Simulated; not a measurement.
According to plane-wave PAW PBE, SiNi₂ in the orthorhombic phase (Pnma; Si on 4c, Ni on 4c, Ni on 4c) relaxes to a = 5.030 Å, b = 3.729 Å, c = 7.070 Å. Its formation energy from the elements is -0.55 eV/atom, with no fitted shifts.

Electronic character: metallic (no gap).

Measured, for comparison: ΔH_f (eV/atom) -0.52 [room temperature; 298 K; as given in Amanda Wang, Ryan Kingsbury, Matthew McDermott et al., Scientific Reports (2021), doi:10.1038/s41598-021-94550-5] against -0.55. The calculation is for a static lattice.

The PBE relaxation kept the symmetry of its start. No spin polarisation was allowed. The references are the lowest solids computed at this level, not always the standard phases.

Potentials: the earlier of the program's two PAW sets.
